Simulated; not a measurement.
Question: TiPbO3 (cubic perovskite, Pm-3m) is relaxed with DFT-PBE with PAW potentials. What lattice parameters of the conventional cell result?

Answer: a = 3.966 Å.

Question: Is it a metal or does it have a gap at this level?

Answer: A gap of 1.66 eV.

Measured, for comparison: a (Å) 3.930 [0 K or low temperature; 0 K; as given in D. I. Bilc, R. Orlando, R. Shaltaf et al., Physical Review B (2008), arXiv:0805.0753] against 3.966. The calculation is for a static lattice.

This is a known high-temperature phase of the composition, computed here at zero pressure and temperature. The PBE relaxation kept the symmetry of its start; whether a distortion lowers the energy is not shown. The run is not spin-polarised. The program gave a warning on the electronic state, which may not be the lowest. Spin–orbit coupling is left out wherever it is not named.

Potentials: the later of the program's two PAW sets.
